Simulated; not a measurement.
# AlH3 (triplet): one geometry, many settings at distance Al1–H3 = 1.655 Å

What do other methods and options give for AlH3 (triplet) at this geometry, and how long do they take?

Computed with an electronic-structure code, Gaussian basis. Level: the settings change from run to run.

14 further runs of the same task are left out: 1 for a mislabelled method, 8 that didn't finish, 5 set aside as unsound or not needed.

### 1 The geometry

The geometry derives from a PBE0/def2-TZVP stationary point (not a proven minimum). One bond is set to the value named and the two fragments are kept rigid.

4 atoms, charge 0, spin multiplicity 3.

Atoms are counted from 1 here; the program's logs count them from 0.

Bond lengths: Al1–H2 1.590 Å, Al1–H3 1.655 Å, Al1–H4 1.843 Å, H3–H4 0.819 Å. Angles: H2–Al1–H3 101.8°, H2–Al1–H4 101.8°, H3–Al1–H4 26.4°, Al1–H3–H4 89.7°, Al1–H4–H3 63.9°.

### 2 CASCI(4,5)/cc-pVDZ

in.yaml

```yaml
crystal:
  periodic: [false, false, false]
  atoms:
    - {symbol: Al, position_ang: [0.001441, 0.073097, -0.089631]}
    - {symbol: H, position_ang: [0.001441, -1.373725, -0.747980]}
    - {symbol: H, position_ang: [0.379204, -0.271920, 1.484308]}
    - {symbol: H, position_ang: [-0.419209, -0.311089, 1.662993]}
basis:
  gaussian: {orbitals: cc-pVDZ}
magnetization: {spin_polarized: false, initial_magnetization: 2}
correlation: {active_space: {window: {electrons: 4, orbitals: 5}, fixed_orbitals: true}}
scf: {lower_state_search: light}
```

On the command line:

```console
$ dft run in.yaml --threads 1 --pin off --events-out ev --progress --plain --max-ram 2393MiB
```

The log of the run:

```text
Functional definition: HF
  name "HF"
  cite "Fock, Z. Phys. 61, 126 (1930) doi:10.1007/BF01340294"
  parent pbe
  exchange = exact_x
  correlation = 0
310 factors; integrals over basis functions are off by at most 9.4e-4 eV
mean field evaluation 1: about -6625.9134 eV, gradient 8.8e0 eV
mean field evaluation 2: about -6625.9160 eV, gradient 8.8e0 eV
mean field evaluation 4: about -6626.8400 eV, gradient 6.7e-1 eV
mean field evaluation 8: about -6626.8506 eV, gradient 2.0e-3 eV
mean field -6626.85064248 eV, -243.5322692704 hartree, gradient 3.7e-6 eV, S^2 2.000000; 0 other end points of the search recorded, 0 dependent functions left out
reference -6626.85064248 eV, -243.5322692704 hartree; 9, 7 occupied and 24, 26 virtual orbitals, 310 factors
state -6626.90920832 eV, -243.5344215254 hartree
Total energy: -6626.90920832 eV, -243.5344215254 hartree
```

Wall time 0.12 s (1 thread of Arm Neoverse V2, shared host).

From the report: 100 determinants; active occupations 2.00, 1.00, 1.00, 0.00, 0.00.

### 3 CCSDT on ROHF/6-31G

in.yaml: that of step 2 with these lines changed.

```diff
@@ -8,5 +8,6 @@
 basis:
-  gaussian: {orbitals: cc-pVDZ}
+  gaussian: {orbitals: 6-31G}
 magnetization: {spin_polarized: false, initial_magnetization: 2}
-correlation: {active_space: {window: {electrons: 4, orbitals: 5}, fixed_orbitals: true}}
-scf: {lower_state_search: light}
+correlation: {method: ccsdt, electrons: valence, diis_vectors: 12}
+accuracy: high
+output: {forces: true}
```

Launched as before.

The log of the run:

```text
Functional definition: HF
  name "HF"
  cite "Fock, Z. Phys. 61, 126 (1930) doi:10.1007/BF01340294"
  parent pbe
  exchange = exact_x
  correlation = 0
418 factors; integrals over basis functions are off by at most 4.0e-9 eV
mean field evaluation 1: about -6624.8626 eV, gradient 8.3e0 eV
mean field evaluation 2: about -6624.8669 eV, gradient 8.3e0 eV
mean field evaluation 4: about -6625.6654 eV, gradient 6.3e-1 eV
mean field evaluation 8: about -6625.6766 eV, gradient 1.7e-3 eV
mean field evaluation 16: about -6625.5543 eV, gradient 2.0e0 eV
mean field evaluation 32: about -6622.1957 eV, gradient 4.1e-4 eV
mean field -6625.67657929 eV, -243.4891232439 hartree, gradient 2.3e-8 eV, S^2 2.000000; 1 other end points of the search recorded, 0 dependent functions left out
determinant -6625.67657929 eV, -243.4891232439 hartree, with singles and doubles -6627.21266629 eV, -243.5455734000 hartree
determinant -6622.19570224 eV, -243.3612033717 hartree, with singles and doubles -6623.76257619 eV, -243.4187849276 hartree
5 core orbitals not correlated: weight in the atoms' cores, before any rotation towards them, 1.000 or more for the frozen orbitals, at most 0.000 for the correlated occupied ones
reference -6625.67657929 eV, -243.4891232439 hartree; 4, 2 occupied and 10, 12 virtual orbitals, 418 factors
second order -1.06162467 eV of doubles, -0.00758724 eV of singles
cycle   1  -1.37135114 eV  change   -3.0e-1 eV  update   5.0e-2
cycle   2  -1.54756840 eV  change   -1.8e-1 eV  update   2.3e-2
cycle   3  -1.55871118 eV  change   -1.1e-2 eV  update   7.0e-3
cycle   4  -1.56050998 eV  change   -1.8e-3 eV  update   2.5e-3
cycle   5  -1.56000470 eV  change    5.1e-4 eV  update   9.5e-4
cycle   6  -1.56011522 eV  change   -1.1e-4 eV  update   3.4e-4
cycle   7  -1.56029168 eV  change   -1.8e-4 eV  update   1.4e-4
cycle   8  -1.56022169 eV  change    7.0e-5 eV  update   5.5e-5
cycle   9  -1.56020863 eV  change    1.3e-5 eV  update   2.0e-5
cycle  10  -1.56021839 eV  change   -9.8e-6 eV  update   5.7e-6
cycle  11  -1.56021858 eV  change   -1.9e-7 eV  update   2.1e-6
cycle  12  -1.56021770 eV  change    8.7e-7 eV  update   7.3e-7
cycle  13  -1.56021809 eV  change   -3.8e-7 eV  update   2.8e-7
cycle  14  -1.56021801 eV  change    7.9e-8 eV  update   9.7e-8
cycle  15  -1.56021802 eV  change   -8.3e-9 eV  update   3.8e-8
cycle  16  -1.56021801 eV  change    6.7e-9 eV  update   1.7e-8
cycle  17  -1.56021795 eV  change    6.0e-8 eV  update   4.3e-8
cycle  18  -1.56021792 eV  change    2.4e-8 eV  update   1.6e-8
cycle  19  -1.56021792 eV  change    1.4e-9 eV  update   5.2e-9
cycle  20  -1.56021792 eV  change   -1.5e-9 eV  update   2.0e-9
cycle  21  -1.56021792 eV  change  -1.5e-11 eV  update  6.6e-10
the calculation of the forces begins
Total energy: -6627.23679721 eV, -243.5464601951 hartree
Atom 0 at     0.001441     0.073097    -0.089631 Å, force    -0.342655     0.858541    -1.855357 eV/Å
Atom 1 at     0.001441    -1.373725    -0.747980 Å, force    -0.013887    -0.405988    -0.171976 eV/Å
Atom 2 at     0.379204    -0.271920     1.484308 Å, force     0.144558    -0.377737     1.829873 eV/Å
Atom 3 at    -0.419209    -0.311089     1.662993 Å, force     0.211984    -0.074816     0.197460 eV/Å
Dipole moment:     0.016965     0.092475     0.266061 e Å
```

It took 1.2 s on 1 thread of Arm Neoverse V2, shared host.

From the report: correlation -1.5602 eV; T1 0.015; largest double amplitude 0.04.

### 4 CCSDT on UHF/cc-pVDZ

in.yaml: that of step 3 with these lines changed.

```diff
@@ -8,6 +8,6 @@
 basis:
-  gaussian: {orbitals: 6-31G}
-magnetization: {spin_polarized: false, initial_magnetization: 2}
-correlation: {method: ccsdt, electrons: valence, diis_vectors: 12}
-accuracy: high
+  gaussian: {orbitals: cc-pVDZ}
+magnetization: {spin_polarized: true, initial_magnetization: 2}
+correlation: {method: ccsdt, electrons: outside_noble_gas}
+scf: {lower_state_search: off}
 output: {forces: true}
```

Same command.

The log of the run:

```text
Functional definition: HF
  name "HF"
  cite "Fock, Z. Phys. 61, 126 (1930) doi:10.1007/BF01340294"
  parent pbe
  exchange = exact_x
  correlation = 0
these checks for a lower state are left out or cut short: starts, cluster_reference, orbital_swaps, neighbouring_geometries, increment
610 factors; integrals over basis functions are off by at most 2.0e-7 eV
mean field evaluation 1: about -6625.8955 eV, gradient 7.4e0 eV
mean field evaluation 2: about -6625.8989 eV, gradient 7.4e0 eV
mean field evaluation 4: about -6626.8445 eV, gradient 8.8e-1 eV
mean field evaluation 8: about -6626.8796 eV, gradient 5.2e-3 eV
mean field -6626.87958937 eV, -243.5333330491 hartree, gradient 9.1e-6 eV, S^2 2.003565; 0 other end points of the search recorded, 0 dependent functions left out
5 core orbitals not correlated: weight in the atoms' cores, before any rotation towards them, 1.000 or more for the frozen orbitals, at most 0.000 for the correlated occupied ones
reference -6626.87958937 eV, -243.5333330491 hartree; 4, 2 occupied and 24, 26 virtual orbitals, 610 factors
second order -1.88840202 eV of doubles, -0.00000000 eV of singles
cycle   1  -2.30685129 eV  change   -4.2e-1 eV  update   5.5e-2
cycle   2  -2.52453192 eV  change   -2.2e-1 eV  update   2.5e-2
cycle   3  -2.53901638 eV  change   -1.4e-2 eV  update   8.8e-3
cycle   4  -2.54280011 eV  change   -3.8e-3 eV  update   4.0e-3
cycle   5  -2.54176214 eV  change    1.0e-3 eV  update   1.8e-3
cycle   6  -2.54191626 eV  change   -1.5e-4 eV  update   6.4e-4
cycle   7  -2.54232545 eV  change   -4.1e-4 eV  update   2.4e-4
cycle   8  -2.54234243 eV  change   -1.7e-5 eV  update   9.8e-5
cycle   9  -2.54228477 eV  change    5.8e-5 eV  update   4.1e-5
cycle  10  -2.54229768 eV  change   -1.3e-5 eV  update   1.5e-5
cycle  11  -2.54230206 eV  change   -4.4e-6 eV  update   5.4e-6
cycle  12  -2.54230257 eV  change   -5.1e-7 eV  update   1.9e-6
cycle  13  -2.54230159 eV  change    9.8e-7 eV  update   7.8e-7
cycle  14  -2.54230096 eV  change    6.3e-7 eV  update   3.2e-7
the calculation of the forces begins
Total energy: -6629.42189033 eV, -243.6267608861 hartree
Atom 0 at     0.001441     0.073097    -0.089631 Å, force    -0.365704     0.273158    -1.206958 eV/Å
Atom 1 at     0.001441    -1.373725    -0.747980 Å, force    -0.013629    -0.024518    -0.034811 eV/Å
Atom 2 at     0.379204    -0.271920     1.484308 Å, force     0.858909    -0.246694     1.305936 eV/Å
Atom 3 at    -0.419209    -0.311089     1.662993 Å, force    -0.479576    -0.001946    -0.064167 eV/Å
Dipole moment:     0.015636     0.084208     0.243522 e Å
Checks for a lower state left out: starts, cluster_reference, orbital_swaps, neighbouring_geometries, increment
```

Wall time 6 s (1 thread of Arm Neoverse V2, shared host).

From the report: ⟨S²⟩ of the determinant 2.004 (pure triplet: 2.00); correlation -2.5423 eV; T1 0.017; largest double amplitude 0.04.

### 5 The runs in one table

Where basis and cores are those of an earlier FCI/cc-pVDZ run (-6629.4225 eV), and the state is the same kind, the miss against it is given.

```csv
level,correlated,functions,energy (eV),from FCI (meV),time
"CASCI(4,5)/cc-pVDZ",,33,-6626.9092,2513.3,0.12 s
CCSDT on ROHF/6-31G,valence,19,-6627.2368,,1.2 s
CCSDT on UHF/cc-pVDZ,outside noble gas,33,-6629.4219,0.6,6 s
```

### 6 What came out

| quantity | value |
| --- | --- |
| runs | 3 |
| quickest | CASCI(4,5)/cc-pVDZ, 0.12 s |
| slowest | CCSDT on UHF/cc-pVDZ, 6 s |

**Reading.** Total energies in different bases, with other cores or another treatment of relativity can't be set against each other. CCSDT on UHF/cc-pVDZ took 50 times as long as CASCI(4,5)/cc-pVDZ; the jobs differ in more than the method. Hartree-Fock, CASSCF and CASCI lack dynamic correlation by design.
